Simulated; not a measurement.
Sc$_{5}$Pb$_{3}$ in space group P6_3/mcm (No. 193; Sc on 4d, Sc on 6g, Pb on 6g), r²SCAN in a plane-wave PAW code, all energies at zero smearing, with the estimated change up to a 700 eV cutoff added, with one set of potentials and settings (totals compare only within such a set). Cell of 16 atoms (10 Sc, 6 Pb): -92940.800 eV.

```tsv
element	reference phase	E (eV/atom)
Sc	P6_3/mmc, 2 atoms in the cell	-2140.5738
Pb	Fm-3m, 1 atoms in the cell	-11920.8594
```

Formation energy per atom, worked out: (-92940.800 − 10×(-2140.5738) − 6×(-11920.8594))/16 = -0.619 eV/atom (-60 kJ per mol of atoms), at 0 K, without zero-point energy or fitted corrections.

Measured, for comparison: ΔH_f (eV/atom) -0.64 [room temperature; 298 K; as given in Amanda Wang, Ryan Kingsbury, Matthew McDermott et al., Scientific Reports (2021), doi:10.1038/s41598-021-94550-5] against -0.62. The calculation is for a static lattice.

The workflow started from a Materials Project entry (that database holds measured and hypothetical structures alike); the Crystallography Open Database files this formula in space group No. 193, but the cells were not matched. Its standing as an ambient phase is unchecked. The r²SCAN relaxation kept the symmetry of its start; whether a distortion lowers the energy is not shown. The run is not spin-polarised. The references are the lowest solids computed at this level, not always the standard phases. Scalar-relativistic: spin–orbit coupling is off unless named, which matters more the heavier the elements.

Potentials: the later of the program's two PAW sets.
